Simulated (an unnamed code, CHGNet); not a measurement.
**How well does each level of theory give the formation enthalpy of rock-salt PbSe?**

Reference value: -0.518 ± 0.01 eV/atom (measured, 298 K, copied from a table, unchecked, not corrected to a static lattice, our sources range from -0.533 to -0.518; as tabulated in Wang et al. (2021), doi:10.1038/s41598-021-94550-5).

What do CHGNet-r²SCAN, LDA, PBE, PBEsol, PBE-D4, rVV10, r²SCAN+rVV10, HSE06, r²SCANh give, and how far is each from the reference?


```tsv
level (code)	value (eV/atom)	difference (eV/atom)
CHGNet-r²SCAN	-0.678	-0.160
LDA (unnamed code)	-0.521	-0.003
PBE (unnamed code)	-0.564	-0.046
PBEsol (unnamed code)	-0.531	-0.013
PBE-D4 (unnamed code)	-0.562	-0.044
rVV10 (unnamed code)	-0.574	-0.056
r²SCAN+rVV10 (unnamed code)	-0.668	-0.150
HSE06 (unnamed code)	-0.608	-0.090
r²SCANh (unnamed code)	-0.693	-0.175
```

Once the reference is moved by up to 0.030 eV/atom (a margin picked here for doubts on the reference and the settings, and for temperature and zero-point motion) and values within 0.010 eV/atom count as equal, the nearest can be LDA (-0.003 eV/atom), PBEsol (-0.013 eV/atom), PBE-D4 (-0.044 eV/atom) or PBE (-0.046 eV/atom). Farthest off among them: r²SCANh (-0.175 eV/atom).

The measured value isn't corrected to a static lattice, so vibrations enter the comparison.  Density-functional levels without +SOC have no spin–orbit coupling, which shifts binding energies of heavy elements. PBE-D4: a distance lies near a switch of the dispersion term, which can move the cell. HSE06: exact exchange on metals is sensitive to the k mesh and can open a false gap. HSE06: the run warned that the count of filled bands differs between k points. Each level is taken at its own relaxed cell. The unnamed code's density-functional and Hartree–Fock values are scalar-relativistic unless marked +SOC, with PAW data made under PBE.

Machine-learned potentials (CHGNet-r²SCAN) are trained on DFT data: a solid inside that data is no test of them.

Differences are worked out from the printed values.

The unnamed code is a first-principles code.
